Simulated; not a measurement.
## Work function of Al(110) slab by several functionals

All runs by the program (plane waves, PAW, no spin-orbit coupling): 9 layers on the in-plane lattice of PBE, ions relaxed at each level.

| level | work function (eV) | rough cost against PBE (one kind of shared host) |
|---|---|---|
| LDA | 4.36 | within a factor of 2 |
| PBE | 4.15 | 1 |
| PBEsol | … | within a factor of 2 |
| r2SCAN | … | about 2 times |

**Question.** What belongs in the gaps?

**Answer.** 
- PBEsol, work function (eV): 4.22
- r2SCAN, work function (eV): 4.24

**Question.** Which level or levels lie nearest to measurement, and on which side does PBE miss?

**Answer.** Measured (this face): 4.23 eV (measured; Abhirup Patra, Jefferson E. Bates, Jianwei Sun et al., Proceedings of the National Academy of Sciences (2017), arXiv:1702.08515). Misses: LDA +0.13, PBE -0.08, PBEsol -0.01, r2SCAN +0.01 eV. PBEsol and r2SCAN lie equally near, and PBE falls on the low side. Measured values of one face scatter by 0.1 eV or more, and the work function of a thin Al slab also shifts with its thickness, of which only one was run.

The program is a quantum-chemistry and plane-wave code.
